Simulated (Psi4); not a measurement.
**B3LYP/cc-pVTZ (sweep point 3) run of H2O (water)**

Aim: the vertical ionisation energy of H2O (water) at B3LYP/cc-pVTZ (sweep point 3), from 2 runs. 

The results are computed with Psi4 1.11.

**Experimental background.**

The water molecule has been measured as vapour, isolated in solid neon, and enclosed singly in $\mathrm{C_{60}}$, where the cage alters its properties.

Infrared absorption of solid $\mathrm{H_2O@C_{60}}$ at 5 K puts the bending fundamental $\nu_2$ at $1569.2\ \mathrm{cm^{-1}}$ for ortho and $1571.0\ \mathrm{cm^{-1}}$ for para water, and the symmetric stretch $\nu_1$ at $3573.2$ and $3573.7\ \mathrm{cm^{-1}}$ respectively [2]. The antisymmetric stretch $\nu_3$, an average of two rovibrational lines, is $3659.6\ \mathrm{cm^{-1}}$ [2]. Combination bands lie at $5205.2$ ($\nu_2+\nu_3$), $6716.6$ ($2\nu_2+\nu_3$, 10 K) and $7065.8\ \mathrm{cm^{-1}}$ ($\nu_1+\nu_3$) [2]. The overtones $2\nu_2$, $3105.5\ \mathrm{cm^{-1}}$ at 10 K, and $2\nu_1$, $7027.0\ \mathrm{cm^{-1}}$, are estimates from para lines less their rotational energy [2]. Relative to free water, the cage lowers the bend and its overtone by 1.6% and the other frequencies by about 2.4% [2]. In solid neon at 6.5 K, a water band in the bending region appears at $1595.9\ \mathrm{cm^{-1}}$ [3]. Anharmonicity places the fundamentals of free water below its harmonic wavenumbers, by roughly $180\ \mathrm{cm^{-1}}$ for the stretches and $50\ \mathrm{cm^{-1}}$ for the bend, and the cage shift is additional.

The caged molecule also absorbs at $110\ \mathrm{cm^{-1}}$ through quantised motion of its centre of mass [2]. Fitted ground-state rotational constants, which absorb translation–rotation coupling, are $A=24.15\pm0.17$, $B=15.3\pm0.8$ and $C=8.48\pm0.07\ \mathrm{cm^{-1}}$ [2]. The dipole moment is $0.50\pm0.05$ D from infrared intensities, against $0.51\pm0.05$ D from earlier dielectric measurements [2]. Both are about a quarter of the free-molecule value, a reduction ascribed to the opposing dipole induced in the cage [2].

For $\mathrm{H_2{}^{17}O}$ vapour at 0.1–0.3 Pa, Lamb-dip spectroscopy gives $216698971.73\pm0.02$ MHz for the $1_{11}\leftarrow0_{00}$ line of the $(200)\leftarrow(000)$ overtone, with hyperfine structure removed [4]. This is a single rovibrational line, not the band origin. The $^{17}\mathrm{O}$ quadrupole coupling constants in the excited (200) state are $\chi_{aa}=-8.86\pm0.09$ and $\chi_{bb}=-1.86\pm0.14$ MHz, with $3\sigma$ uncertainties [4].

Electron impact gives an appearance energy of $12.6\pm0.5$ eV for $\mathrm{H_2O^+}$, measured on residual water from a copper carboxylate sample [5]. Emission from excited $\mathrm{H_2O^+}$ in high bending levels begins at $15.8\pm0.3$ eV, compared with an earlier $15.0\pm0.5$ eV [1]; these are not lowest ionisation energies.

Dissociation to $\mathrm{OH}(A\,^2\Sigma^+)$ has an emission threshold of $9.4\pm0.3$ eV, just above the thermochemical minimum, while an earlier measurement gave $9.0\pm0.3$ eV [1]. The two agree within their uncertainties. Balmer-$\alpha$ emission from the hydrogen fragment starts at $17.74\pm0.3$ eV, and emission from $\mathrm{OH^+}(A\,^3\Pi)$ at about $23.0\pm0.3$ eV [1]. The latter exceeds its thermochemical minimum by more than 1 eV, so it is better read as an onset of detectable emission than as a reaction energy.

Sources

[1] "Diagnostics of collisions between electrons and water molecules in near-ultraviolet and visible wavelengths" (2019, arXiv:1909.08878)
[2] "Infrared spectroscopy of endohedral water in C$_{60}$" (2021, arXiv:2102.06389)
[3] "Separate silicate and carbonaceous solids formed from mixed atomic and molecular species diffusing in neon ice" (2020, arXiv:2002.10728)
[4] "Hyperfine-Resolved Near-Infrared Spectra of H217O" (2021, doi:10.1021/acs.jpca.1c05681)
[5] "Electron interaction with copper(II) carboxylate compounds" (2018, doi:10.3762/bjnano.9.38)

This is context; the session makes no direct comparison.

### Step 1. The molecule

H2O has 3 atoms, charge 0, and is taken as a singlet. As SMILES, `O`. Geometry: relaxed at PBE0-D4/def2-TZVP.

Bond lengths: O1–H2 0.960 Å, O1–H3 0.960 Å. Angles: H2–O1–H3 105.1°.

### Step 2. The energy at B3LYP/cc-pVTZ (sweep point 3)

Contents of job.inp:

```
memory 1600 MB

molecule geom {
  O     -0.302700     0.200200    -0.140600
  H      0.466500     0.548400     0.315300
  H     -0.163800    -0.748600    -0.174700
  units angstrom
  symmetry c1
}

set puream true
set scf_type pk
set dft_radial_points 99
set dft_spherical_points 590

energy('b3lyp/cc-pVTZ')
print_variables()
```

Launch:

```bash
$ psi4 -n 1 job.inp job.out
```

job.out:

```text
[...]
  Running in c1 symmetry.
[...]
  Nuclear repulsion =    9.171300754468179
[...]
  Multiplicity = 1
[...]
  Nalpha       = 5
  Nbeta        = 5
[...]
    Number of basis functions: 58
[...]
   @RKS iter   1:   -76.28626957226852   -1.86201e-01   1.24144e-02 DIIS/ADIIS
[...]
   @RKS iter   7:   -76.45982999375089   -1.28972e-09   6.82914e-08 DIIS
[...]
    Orbital Energies [Eh]
    ---------------------
    Doubly Occupied:
       1A    -19.120616     2A     -1.008699     3A     -0.529260
       4A     -0.384616     5A     -0.309539
[...]
  @RKS Final Energy:   -76.45982999375089
   => Energetics <=
    Nuclear Repulsion Energy =              9.1713007544681791
    One-Electron Energy =                -123.1279572675958036
    Two-Electron Energy =                  45.0582614723956283
    DFT Exchange-Correlation Energy =      -7.5614349530188862
    Empirical Dispersion Energy =           0.0000000000000000
    VV10 Nonlocal Energy =                  0.0000000000000000
    Total Energy =                        -76.4598299937508870
[...]
 Multipole Moments:
 ------------------------------------------------------------------------------------
     Multipole            Electronic (a.u.)      Nuclear  (a.u.)        Total (a.u.)
 ------------------------------------------------------------------------------------
 L = 1.  Multiply by 2.5417464519 to convert [e a0] to [Debye]
 Dipole X            :         -0.1882903            0.8318109            0.6435206
 Dipole Y            :          0.1137171           -0.5024246           -0.3887075
 Dipole Z            :          0.0000000            0.0000000            0.0000000
 Magnitude           :                                                    0.7518060
[...]
```

Wall time 4.8 s (1 thread of Intel Xeon Platinum 8375C at 2.90GHz (Ice Lake), shared host); peak memory 0.53 GiB.

### Step 3. The doublet cation at the same level

Contents of job.inp:

```
memory 1.6 GB

molecule molecule1 {
  1 2
  O     -0.302700     0.200200    -0.140600
  H      0.466500     0.548400     0.315300
  H     -0.163800    -0.748600    -0.174700
  symmetry c1
}

set globals {
  basis                cc-pVTZ
  reference            uks
  puream               true
  scf_type             pk
  dft_radial_points    99
  dft_spherical_points 590
  maxiter              150
}

energy('b3lyp')
```

Launch:

```bash
$ psi4 job.inp job.out -n 1
```

job.out:

```text
[...]
  Running in c1 symmetry.
[...]
  Nuclear repulsion =    9.171300754468179
[...]
  Multiplicity = 2
[...]
  Nalpha       = 5
  Nbeta        = 4
[...]
    Number of basis functions: 58
[...]
   @UKS iter   1:   -75.98215984096562    1.17908e-01   3.42920e-03 DIIS/ADIIS
[...]
   @UKS iter   7:   -75.99550901037352   -3.31592e-08   2.24963e-07 DIIS
[...]
   @S^2 Observed:                7.524985124E-01
[...]
    Orbital Energies [Eh]
    ---------------------
    Alpha Occupied:
       1A    -19.694759     2A     -1.538717     3A     -1.011261
       4A     -0.884141     5A     -0.875242
    Alpha Virtual:
       6A     -0.288437     7A     -0.208673     8A      0.035803
       9A      0.063498    10A      0.138329    11A      0.159482
      12A      0.275164    13A      0.287703    14A      0.302611
      15A      0.408387    16A      0.522321    17A      0.672064
      18A      0.924410    19A      0.926620    20A      1.301527
      21A      1.325937    22A      1.421903    23A      1.465719
      24A      1.504898    25A      1.845584    26A      2.182046
[...]
  @UKS Final Energy:   -75.99550901037352
   => Energetics <=
    Nuclear Repulsion Energy =              9.1713007544681791
    One-Electron Energy =                -118.1432846029841528
    Two-Electron Energy =                  40.2368243495467439
    DFT Exchange-Correlation Energy =      -7.2603495114042964
    Empirical Dispersion Energy =           0.0000000000000000
    VV10 Nonlocal Energy =                  0.0000000000000000
    Total Energy =                        -75.9955090103735387
[...]
 Multipole Moments:
 ------------------------------------------------------------------------------------
     Multipole            Electronic (a.u.)      Nuclear  (a.u.)        Total (a.u.)
 ------------------------------------------------------------------------------------
 L = 1.  Multiply by 2.5417464519 to convert [e a0] to [Debye]
 Dipole X            :         -0.0316242            0.8318109            0.8001868
 Dipole Y            :          0.0191081           -0.5024246           -0.4833165
 Dipole Z            :          0.0000000            0.0000000            0.0000000
 Magnitude           :                                                    0.9348228
[...]
```

Wall time 6.3 s (1 thread of Intel Xeon Platinum 8375C at 2.90GHz (Ice Lake), shared host); peak memory 0.53 GiB.

### Step 4. Outcome

Level: B3LYP/cc-pVTZ (sweep point 3).

```
                                          quantity         value
                         singlet H2O: total energy  -76.45983 Eh
                        singlet H2O: dipole moment        1.91 D
                          singlet H2O: HOMO energy      -8.42 eV
                          singlet H2O: LUMO energy       0.67 eV
                        singlet H2O: HOMO–LUMO gap       9.09 eV
                      doublet cation: total energy  -75.99551 Eh
doublet cation: HOMO energy (highest over α and β)     -23.01 eV
 doublet cation: LUMO energy (lowest over α and β)     -16.83 eV
                              doublet cation: ⟨S²⟩         0.752
vertical ionisation energy (to the doublet cation)     12.635 eV
```

In words: The vertical ionisation energy comes to 12.63 eV (1219 kJ/mol). −ε(HOMO) before ionisation, 8.42 eV, is 4.21 eV below this ionisation energy.
